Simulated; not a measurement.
## Computed properties of ReB₂

ReB₂:
```xyz
6
Lattice="2.9102 0.0000 0.0000 -1.4551 2.5203 0.0000 0.0000 0.0000 7.4963" Properties=species:S:1:pos:R:3 pbc="T T T"
Re     1.4551     0.8401     5.6223
Re     0.0000     1.6802     1.8741
B      1.4551     0.8401     3.3910
B      0.0000     1.6802     4.1054
B      0.0000     1.6802     7.1392
B      1.4551     0.8401     0.3572
```

Space group P6_3/mmc (No. 194); conventional cell a = 2.9102 Å, b = 2.9102 Å, c = 7.4963 Å, α = 90.00°, β = 90.00°, γ = 120.00°.

Method: PBE (plane waves, PAW). Structure relaxed to zero pressure with the same functional. Other levels are named where they apply.

**Cell and energy**

- Volume per atom: 9.16 Å³
- Density: 12.55 g/cm³
- Formation energy from the elements (no fitted shifts): -0.43 eV/atom

**Electronic structure**

- Electronic character: metallic (no gap)
- Density of states at the Fermi level: 0.22 states/eV per atom (mean over ±0.08 eV)
- Gap with spin–orbit coupling: none (metallic)

**Mechanics**

- Bulk modulus (Birch–Murnaghan fit) = 331 GPa
- Pressure derivative B′ = 4.2
- Elastic constants (relaxed ions, GPa) = C11 = 638, C12 = 156, C13 = 123, C33 = 1020, C44 = 264
- Mechanical stability = stable (all eigenvalues of C positive)
- Hill bulk and shear moduli = 338 and 275 GPa
- Young's modulus = 649 GPa
- Poisson's ratio = 0.18
- Debye temperature from the elastic constants = 733 K

**Phonons**

- Highest zone-centre frequency: 778 cm⁻¹
- Zone-centre stability: no imaginary mode at Γ

**Charges**

* **Bader charges**: Re +0.53, B -0.26 e

Measured values beside these (the calculation is for a static lattice, so differences also hold thermal and zero-point effects unless the basis says static lattice):

| quantity | measured | PBE | basis and source |
|---|---|---|---|
| ΔH_f (eV/atom) | -0.22 | -0.43 | room temperature; 298 K; as given in Amanda Wang, Ryan Kingsbury, Matthew McDermott et al., Scientific Reports (2021), doi:10.1038/s41598-021-94550-5 |

The first step of the workflow began from a Materials Project structure, measured or hypothetical; the Crystallography Open Database files this formula in space group No. 194, but the cells were not matched. Whether it is the stable phase at ambient conditions was not checked. The cell was relaxed with PBE under the symmetry of its start. No spin polarisation was allowed. As this level gives no gap, shear constants depend on the k-mesh and smearing (Fermi–Dirac, 0.1 eV here). As this level gives no gap, phonon frequencies hold no LO–TO term and depend on the k-mesh and smearing (Fermi–Dirac, 0.1 eV here). The references are the lowest solids computed at this level, not always the standard phases. Scalar-relativistic: spin–orbit coupling is off unless named, which matters more the heavier the elements.

Potentials: the later of the program's two PAW sets.
